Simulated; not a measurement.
**BH₃+ (doublet): one geometry, many settings at distance B1–H2 = 1.020 Å**

What do other methods and options give for BH₃+ (doublet) at this geometry, and how long do they take?

The runs use an electronic-structure code, Gaussian basis; the settings change from run to run.

16 further runs of the same task are left out: 12 that didn't finish, 4 set aside as unsound or not needed.

**1. The system**

The geometry derives from a PBE0/def2-TZVP stationary point (not a proven minimum). One bond is set to the value named and the two fragments are kept rigid.

4 atoms, charge 1, spin multiplicity 2.

Atoms are counted from 1 here; the program's logs count them from 0.

Bond lengths: B1–H2 1.020 Å, B1–H3 1.174 Å, B1–H4 1.276 Å. Angles: H2–B1–H3 145.8°, H2–B1–H4 68.5°, H3–B1–H4 145.8°.

**2. CCSD/cc-pVDZ**

File in.yaml:

```yaml
crystal:
  periodic: [false, false, false]
  atoms:
    - {symbol: B, position_ang: [0.000000, 0.010486, 0.052732]}
    - {symbol: H, position_ang: [0.000000, 0.584346, -0.790526]}
    - {symbol: H, position_ang: [0.000000, 0.010486, 1.226946]}
    - {symbol: H, position_ang: [0.000000, -0.707298, -1.002014]}
basis:
  gaussian: {orbitals: cc-pVDZ}
total_charge: 1
magnetization: {spin_polarized: true, initial_magnetization: 1}
hamiltonian: {xc: {name: PBE}}
correlation: {method: ccsd, electrons: outside_noble_gas}
```

Launch:

```console
$ dft run in.yaml --threads 1 --pin off --events-out ev --progress --plain --max-ram 2393MiB
```

Standard output:

```text
Functional definition: PBE
  name "PBE"
  cite "Perdew, Burke & Ernzerhof, Phys. Rev. Lett. 77, 3865 (1996) doi:10.1103/PhysRevLett.77.3865"
  parent pbe
  parameter kappa = 0.804
  parameter beta = 0.06672455060314922
  exchange = pbe_x(kappa = kappa, mu = beta*pi^2/3)
  correlation = pbe_c(beta = beta)
261 factors; integrals over basis functions are off by at most 1.3e-3 eV
mean field evaluation 1: about -708.2278 eV, gradient 1.2e1 eV
mean field evaluation 2: about -708.2246 eV, gradient 1.2e1 eV
mean field evaluation 4: about -709.4985 eV, gradient 9.2e-1 eV
mean field evaluation 8: about -709.5055 eV, gradient 5.2e-3 eV
mean field -709.50546166 eV, -26.0738447958 hartree, gradient 8.9e-6 eV, S^2 0.752953; 0 other end points of the search recorded, 0 dependent functions left out
1 core orbitals not correlated: weight in the atoms' cores, before any rotation towards them, 1.000 or more for the frozen orbitals, at most 0.000 for the correlated occupied ones
reference -705.97490716 eV, -25.9440993113 hartree; 3, 2 occupied and 25, 26 virtual orbitals, 261 factors
second order -1.87618628 eV of doubles, -0.06928232 eV of singles
cycle   1  -2.33327497 eV  change   -3.9e-1 eV  update   4.0e-2
cycle   2  -2.46544387 eV  change   -1.3e-1 eV  update   1.3e-2
cycle   3  -2.46969318 eV  change   -4.2e-3 eV  update   3.0e-3
cycle   4  -2.47020151 eV  change   -5.1e-4 eV  update   1.0e-3
cycle   5  -2.47010904 eV  change    9.2e-5 eV  update   3.6e-4
cycle   6  -2.47014480 eV  change   -3.6e-5 eV  update   1.3e-4
cycle   7  -2.47017881 eV  change   -3.4e-5 eV  update   5.7e-5
cycle   8  -2.47015567 eV  change    2.3e-5 eV  update   2.7e-5
cycle   9  -2.47016000 eV  change   -4.3e-6 eV  update   1.1e-5
cycle  10  -2.47016083 eV  change   -8.4e-7 eV  update   3.7e-6
Total energy: -708.44506800 eV, -26.0348760476 hartree
```

It took 0.57 s on 1 thread of Arm Neoverse V1, shared host.

From the report: ⟨S²⟩ of the determinant 0.753 (pure doublet: 0.75); correlation -2.4702 eV; T1 0.014; largest double amplitude 0.04. The orbitals are Kohn-Sham ones, so correlation energy and T1 don't compare with those on Hartree-Fock orbitals.

**3. CASCI(5,6)/cc-pVDZ**

Edit in.yaml of step 2 so:

```diff
@@ -10,4 +10,4 @@
 total_charge: 1
-magnetization: {spin_polarized: true, initial_magnetization: 1}
-hamiltonian: {xc: {name: PBE}}
-correlation: {method: ccsd, electrons: outside_noble_gas}
+magnetization: {spin_polarized: false, initial_magnetization: 1}
+correlation: {active_space: {window: {electrons: 5, orbitals: 6}, fixed_orbitals: true}}
+output: {forces: true}
```

Launched as before.

Standard output:

```text
Functional definition: HF
  name "HF"
  cite "Fock, Z. Phys. 61, 126 (1930) doi:10.1007/BF01340294"
  parent pbe
  exchange = exact_x
  correlation = 0
261 factors; integrals over basis functions are off by at most 1.3e-3 eV
mean field evaluation 1: about -705.5768 eV, gradient 9.2e0 eV
mean field evaluation 2: about -705.5764 eV, gradient 9.2e0 eV
mean field evaluation 4: about -705.9885 eV, gradient 4.2e-1 eV
mean field evaluation 8: about -705.9917 eV, gradient 1.8e-3 eV
mean field -705.99167349 eV, -25.9447154625 hartree, gradient 1.3e-6 eV, S^2 0.750000; 0 other end points of the search recorded, 0 dependent functions left out
reference -705.99167349 eV, -25.9447154625 hartree; 4, 3 occupied and 25, 26 virtual orbitals, 261 factors
state -706.24593261 eV, -25.9540593129 hartree
the calculation of the forces begins
Total energy: -706.24593261 eV, -25.9540593129 hartree
Atom 0 at     0.000000     0.010486     0.052732 Å, force     0.000000    -3.605184     7.616402 eV/Å
Atom 1 at     0.000000     0.584346    -0.790526 Å, force    -0.000000     4.679082    -7.093441 eV/Å
Atom 2 at     0.000000     0.010486     1.226946 Å, force     0.000000    -0.347165     0.151117 eV/Å
Atom 3 at     0.000000    -0.707298    -1.002014 Å, force    -0.000000    -0.726733    -0.674078 eV/Å
Dipole moment:     0.000000    -0.085217    -0.250914 e Å
```

It took 0.15 s on 1 thread of Arm Neoverse V1, shared host.

From the report: 150 determinants; active occupations 1.99, 1.99, 1.00, 0.01, 0.01, 0.00.

**4. BCCD(T) on UHF/cc-pVDZ**

Edit in.yaml of step 3 so:

```diff
@@ -10,4 +10,3 @@
 total_charge: 1
-magnetization: {spin_polarized: false, initial_magnetization: 1}
-correlation: {active_space: {window: {electrons: 5, orbitals: 6}, fixed_orbitals: true}}
-output: {forces: true}
+magnetization: {spin_polarized: true, initial_magnetization: 1}
+correlation: {method: bccd_t, electrons: all}
```

The command is unchanged.

Standard output:

```text
Functional definition: HF
  name "HF"
  cite "Fock, Z. Phys. 61, 126 (1930) doi:10.1007/BF01340294"
  parent pbe
  exchange = exact_x
  correlation = 0
261 factors; integrals over basis functions are off by at most 1.3e-3 eV
mean field evaluation 1: about -705.5987 eV, gradient 7.6e0 eV
mean field evaluation 2: about -705.5983 eV, gradient 7.6e0 eV
mean field evaluation 4: about -706.1015 eV, gradient 5.0e-1 eV
mean field evaluation 8: about -706.1068 eV, gradient 1.1e-6 eV
mean field evaluation 16: about -706.1068 eV, gradient 2.6e-2 eV
mean field -706.10677247 eV, -25.9489452721 hartree, gradient 1.3e-6 eV, S^2 0.759188; 1 other end points of the search recorded, 0 dependent functions left out
reference -706.10677247 eV, -25.9489452721 hartree; 4, 3 occupied and 25, 26 virtual orbitals, 261 factors
second order -1.85905806 eV of doubles, -0.00000000 eV of singles
cycle   1  -2.25764823 eV  change   -4.0e-1 eV  update   4.2e-2
cycle   2  -2.40747846 eV  change   -1.5e-1 eV  update   1.6e-2
cycle   3  -2.41070245 eV  change   -3.2e-3 eV  update   4.7e-3
cycle   4  -2.41161809 eV  change   -9.2e-4 eV  update   1.7e-3
cycle   5  -2.41118883 eV  change    4.3e-4 eV  update   6.3e-4
cycle   6  -2.41131072 eV  change   -1.2e-4 eV  update   3.3e-4
cycle   7  -2.41140487 eV  change   -9.4e-5 eV  update   1.6e-4
cycle   8  -2.41131296 eV  change    9.2e-5 eV  update   5.3e-5
cycle   9  -2.41133327 eV  change   -2.0e-5 eV  update   1.7e-5
cycle  10  -2.41133419 eV  change   -9.2e-7 eV  update   4.8e-6
perturbative correction -0.03159135 eV, -0.0011609609 hartree
Total energy: -708.54969802 eV, -26.0387211300 hartree
```

It took 0.48 s on 1 thread of Arm Neoverse V1, shared host.

From the report: ⟨S²⟩ of the determinant 0.759 (pure doublet: 0.75); correlation -2.4429 eV; largest double amplitude 0.04.

**5. CISD/cc-pVDZ**

Edit in.yaml of step 4 so:

```diff
@@ -8,5 +8,6 @@
 basis:
-  gaussian: {orbitals: cc-pVDZ}
+  gaussian: {orbitals: cc-pVDZ, fitting: {mean_field: def2-universal-jkfit}}
 total_charge: 1
-magnetization: {spin_polarized: true, initial_magnetization: 1}
-correlation: {method: bccd_t, electrons: all}
+magnetization: {spin_polarized: false, initial_magnetization: 1}
+correlation: {active_space: {ras: {orbitals: [3, 1, 25], electrons: 7, max_holes: 2, max_particles: 2}, fixed_orbitals: true}}
+output: {forces: true}
```

The command is unchanged.

Standard output:

```text
Functional definition: HF
  name "HF"
  cite "Fock, Z. Phys. 61, 126 (1930) doi:10.1007/BF01340294"
  parent pbe
  exchange = exact_x
  correlation = 0
129 factors; integrals over basis functions are off by at most 3.1e-1 eV
mean field evaluation 1: about -705.5764 eV, gradient 9.2e0 eV
mean field evaluation 2: about -705.9630 eV, gradient 2.1e0 eV
mean field evaluation 4: about -705.9907 eV, gradient 1.8e-1 eV
mean field -705.99163648 eV, -25.9447141023 hartree, gradient 1.1e-6 eV, S^2 0.750000; 0 other end points of the search recorded, 0 dependent functions left out
reference -705.99163648 eV, -25.9447141023 hartree; 4, 3 occupied and 25, 26 virtual orbitals, 129 factors
state -708.47072479 eV, -26.0358189172 hartree
the calculation of the forces begins
mean field evaluation 8: about -705.9916 eV, gradient 1.1e-6 eV
Total energy: -708.47072479 eV, -26.0358189172 hartree
Atom 0 at     0.000000     0.010486     0.052732 Å, force     0.000000    -3.917640     7.479870 eV/Å
Atom 1 at     0.000000     0.584346    -0.790526 Å, force    -0.000000     4.781050    -7.192419 eV/Å
Atom 2 at     0.000000     0.010486     1.226946 Å, force    -0.000000    -0.284537     0.231147 eV/Å
Atom 3 at     0.000000    -0.707298    -1.002014 Å, force    -0.000000    -0.578874    -0.518597 eV/Å
Dipole moment:     0.000000    -0.074846    -0.233488 e Å
```

It took 0.51 s on 1 thread of Arm Neoverse V1, shared host.

From the report: 9,127 determinants.

**6. NEVPT4(SD)(1,3)/cc-pVDZ**

File in.yaml:

```yaml
crystal:
  periodic: [false, false, false]
  atoms:
    - {symbol: B, position_ang: [0.000000, 0.010486, 0.052732]}
    - {symbol: H, position_ang: [0.000000, 0.584346, -0.790526]}
    - {symbol: H, position_ang: [0.000000, 0.010486, 1.226946]}
    - {symbol: H, position_ang: [0.000000, -0.707298, -1.002014]}
basis:
  gaussian: {orbitals: cc-pVDZ}
total_charge: 1
magnetization: {spin_polarized: false, initial_magnetization: 1}
correlation: {method: fic_nevpt4_sd, electrons: all, active_space: {window: {electrons: 1, orbitals: 3}}}
```

Same command.

Standard output:

```text
Functional definition: HF
  name "HF"
  cite "Fock, Z. Phys. 61, 126 (1930) doi:10.1007/BF01340294"
  parent pbe
  exchange = exact_x
  correlation = 0
261 factors; integrals over basis functions are off by at most 1.3e-3 eV
mean field evaluation 1: about -705.5768 eV, gradient 9.2e0 eV
mean field evaluation 2: about -705.5764 eV, gradient 9.2e0 eV
mean field evaluation 4: about -705.9885 eV, gradient 4.2e-1 eV
mean field evaluation 8: about -705.9917 eV, gradient 1.8e-3 eV
mean field -705.99167349 eV, -25.9447154625 hartree, gradient 1.3e-6 eV, S^2 0.750000; 0 other end points of the search recorded, 0 dependent functions left out
reference -705.99167349 eV, -25.9447154625 hartree; 4, 3 occupied and 25, 26 virtual orbitals, 261 factors
state -705.99167349 eV, -25.9447154625 hartree
state -705.99167349 eV, -25.9447154625 hartree; corrected -708.51877726 eV, -26.0375848129 hartree
WARN: 2 active orbitals are nearly empty or full. The corrections depend on them more than the energy does, and are more stable in an active space without them
Total energy: -708.51877726 eV, -26.0375848129 hartree
```

Run time: 0.36 s. Hardware: 1 thread of Arm Neoverse V1, shared host.

From the report: 2 determinants; active occupations 1.00, 0.00, 0.00. The report marks this result as in doubt.

(Continued in part 2 of 2.)
